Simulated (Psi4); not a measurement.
**NO2 (nitrogen dioxide) at U-wB97X-V/cc-pVTZ**

Aim: the vertical doublet–quartet gap of NO2 (nitrogen dioxide) at U-wB97X-V/cc-pVTZ, from 2 runs. 

The calculation is run with Psi4 1.11.

4 further runs of the same task are left out: 4 that didn't finish.

**What was measured.**

From NIST CCCBDB, for the gas: dipole moment 0.32 D.

The results are compared with them further down.

## 1. Starting point

NO2 has 3 atoms, charge 0, and is taken as a doublet. As SMILES, `[O]N=O`. The shape is that of a PBE0-D4/def2-TZVP optimisation.

Bond lengths: O1–N2 1.183 Å, N2–O3 1.183 Å. Angles: O1–N2–O3 134.8°.

## 2. A single-point energy at U-wB97X-V/cc-pVTZ

Contents of job.json:

```json
{
 "schema_name": "qcschema_input",
 "schema_version": 1,
 "molecule": {
  "schema_name": "qcschema_molecule",
  "schema_version": 2,
  "symbols": ["O", "N", "O"],
  "geometry": [0.39638895, -2.04504271, 0.00117163, -0.50166559, -0.0172154, -0.27569214, 0.10523885, 2.06225812, 0.27452051],
  "molecular_charge": 0,
  "molecular_multiplicity": 2,
  "fix_symmetry": "c1",
  "fix_com": true,
  "fix_orientation": true
 },
 "driver": "energy",
 "model": {
  "method": "wb97x-v",
  "basis": "cc-pVTZ"
 },
 "keywords": {
  "reference": "uks",
  "puream": true,
  "e_convergence": 1e-09,
  "d_convergence": 1e-08,
  "scf_type": "pk",
  "dft_radial_points": 99,
  "dft_spherical_points": 590,
  "maxiter": 100
 }
}
```

Command:

```sh
psi4 --qcschema job.json -n 1 --memory 2200MB
```

stdout:

```text
[...]
  Running in c1 symmetry.
[...]
  Nuclear repulsion =   65.620562330016966
[...]
  Multiplicity = 2
[...]
  Nalpha       = 12
  Nbeta        = 11
[...]
    Number of basis functions: 90
[...]
   @UKS iter   1:  -204.98914800582239   -2.99279e-01   5.96404e-03 ADIIS/DIIS
[...]
   @UKS iter  13:  -205.08329527625438   -4.00746e-12   4.90049e-09 DIIS
[...]
   @S^2 Observed:                7.540038955E-01
[...]
    Orbital Energies [Eh]
    ---------------------
    Alpha Occupied:
       1A    -19.324099     2A    -19.324079     3A    -14.661055
       4A     -1.428978     5A     -1.275897     6A     -0.798813
       7A     -0.704924     8A     -0.695373     9A     -0.690552
      10A     -0.494611    11A     -0.482533    12A     -0.388988
    Alpha Virtual:
      13A      0.018072    14A      0.303912    15A      0.388777
      16A      0.492248    17A      0.501115    18A      0.502009
      19A      0.587825    20A      0.645775    21A      0.691689
      22A      0.694213    23A      0.721168    24A      0.757179
      25A      0.761251    26A      1.016713    27A      1.017478
[...]
  @UKS Final Energy:  -205.08329527625438
   => Energetics <=
    Nuclear Repulsion Energy =             65.6205623300169663
    One-Electron Energy =                -409.9839038541056198
    Two-Electron Energy =                 156.2890380426914589
    DFT Exchange-Correlation Energy =     -17.1044875792779045
    Empirical Dispersion Energy =           0.0000000000000000
    VV10 Nonlocal Energy =                  0.0954957844207152
    Total Energy =                       -205.0832952762543755
[...]
 Multipole Moments:
 ------------------------------------------------------------------------------------
     Multipole            Electronic (a.u.)      Nuclear  (a.u.)        Total (a.u.)
 ------------------------------------------------------------------------------------
 L = 1.  Multiply by 2.5417464519 to convert [e a0] to [Debye]
 Dipole X            :         -0.6281250            0.5013633           -0.1267618
 Dipole Y            :         -0.0215746            0.0172155           -0.0043591
 Dipole Z            :         -0.3453572            0.2756921           -0.0696651
 Magnitude           :                                                    0.1447093
[...]
```

The result, in JSON:

```text
{
 "driver": "energy",
 "model": {
  "method": "wb97x-v",
  "basis": "cc-pVTZ"
 },
 "success": true,
 "return_result": -205.08329527625438,
 "properties": {
  "calcinfo_nbasis": 90,
  "calcinfo_nmo": 90,
  "calcinfo_nalpha": 12,
  "calcinfo_nbeta": 11,
  "calcinfo_natom": 3,
  "nuclear_repulsion_energy": 65.62056233001697,
  "return_energy": -205.08329527625438,
  "scf_one_electron_energy": -409.9839038541056,
  "scf_two_electron_energy": 156.28903804269146,
  "scf_vv10_energy": 0.09549578442071521,
  "scf_xc_energy": -17.104487579277905,
  "scf_dipole_moment": [-0.12676175994821526, -0.004359147526022469, -0.0696650823546533],
  "scf_total_energy": -205.08329527625438,
  "scf_iterations": 13
 }
}
```

Run time: 45 s. Hardware: 1 thread of Intel Xeon Platinum 8259CL at 2.50GHz (Skylake/Cascade Lake), shared host; peak memory 0.81 GiB.

## 3. The quartet

Contents of no2.xyz:

```xyz
3
NO2
O      0.209760    -1.082190     0.000620
N     -0.265470    -0.009110    -0.145890
O      0.055690     1.091300     0.145270
```

Contents of run.py:

```python
import psi4

psi4.set_memory('2200 MB')
psi4.set_num_threads(1)
psi4.core.set_output_file('no2.out', False)

with open('no2.xyz') as f:
    atoms = ''.join(f.readlines()[2:])
m = psi4.geometry('0 4\n' + atoms + 'symmetry c1\nno_reorient\nno_com')

options = {'basis': 'cc-pVTZ', 'reference': 'uks', 'puream': True, 'e_convergence': 1e-09, 'd_convergence': 1e-08, 'scf_type': 'pk', 'dft_radial_points': 99, 'dft_spherical_points': 590, 'maxiter': 100}
psi4.set_options(options)

E = psi4.energy('wb97x-v', molecule=m)
print(f'total energy {E:.8f} hartree = {E * 27.211386:.5f} eV')
```

Command:

```sh
python run.py
```

no2.out:

```text
[...]
  Running in c1 symmetry.
[...]
  Nuclear repulsion =   65.620562169471697
[...]
  Multiplicity = 4
[...]
  Nalpha       = 13
  Nbeta        = 10
[...]
    Number of basis functions: 90
[...]
   @UKS iter   1:  -204.88089199067122   -1.91023e-01   3.31487e-03 DIIS/ADIIS
[...]
   @UKS iter  13:  -204.91713388545483   -8.89600e-12   3.54264e-09 DIIS
[...]
   @S^2 Observed:                3.760783742E+00
[...]
    Orbital Energies [Eh]
    ---------------------
    Alpha Occupied:
       1A    -19.351146     2A    -19.351145     3A    -14.553407
       4A     -1.435422     5A     -1.295149     6A     -0.816358
       7A     -0.722189     8A     -0.706060     9A     -0.705540
      10A     -0.558689    11A     -0.538770    12A     -0.397236
      13A     -0.280124
    Alpha Virtual:
      14A      0.294352    15A      0.386030    16A      0.491158
      17A      0.514195    18A      0.518245    19A      0.596098
      20A      0.630579    21A      0.686032    22A      0.691280
      23A      0.714265    24A      0.742186    25A      0.748670
[...]
  @UKS Final Energy:  -204.91713388545483
   => Energetics <=
    Nuclear Repulsion Energy =             65.6205621694716967
    One-Electron Energy =                -409.9555174300759859
    Two-Electron Energy =                 156.4881021293121819
    DFT Exchange-Correlation Energy =     -17.1658222085472900
    Empirical Dispersion Energy =           0.0000000000000000
    VV10 Nonlocal Energy =                  0.0955414543845416
    Total Energy =                       -204.9171338854548310
[...]
 Multipole Moments:
 ------------------------------------------------------------------------------------
     Multipole            Electronic (a.u.)      Nuclear  (a.u.)        Total (a.u.)
 ------------------------------------------------------------------------------------
 L = 1.  Multiply by 2.5417464519 to convert [e a0] to [Debye]
 Dipole X            :         -0.5152974            0.5013632           -0.0139342
 Dipole Y            :         -0.0176897            0.0172154           -0.0004743
 Dipole Z            :         -0.2833495            0.2756921           -0.0076574
 Magnitude           :                                                    0.0159067
[...]
```

On the terminal:

```text
total energy -204.91713389 hartree = -5576.07923 eV
```

Run time: 45 s. Hardware: 1 thread of Intel Xeon Platinum 8259CL at 2.50GHz (Skylake/Cascade Lake), shared host; peak memory 0.81 GiB.

## 4. What came out

At U-wB97X-V/cc-pVTZ:

| quantity | value |
| --- | --- |
| doublet: total energy | -205.08330 Eh |
| doublet: dipole moment | 0.37 D |
| doublet: HOMO energy (highest over α and β) | -10.58 eV |
| doublet: LUMO energy (lowest over α and β) | -1.15 eV |
| doublet: ⟨S²⟩ | 0.754 |
| quartet: total energy | -204.91713 Eh |
| quartet: dipole moment | 0.04 D |
| quartet: HOMO energy (highest over α and β) | -7.62 eV |
| quartet: LUMO energy (lowest over α and β) | -4.01 eV |
| quartet: ⟨S²⟩ | 3.761 |
| vertical energy of the quartet above the doublet | 4.521 eV |

What this shows: At this shape the quartet lies 4.52 eV (104 kcal/mol) above the doublet. The measured dipole moment is 0.32 D (NIST CCCBDB); the computed value is 0.05 D (15 %) too high.
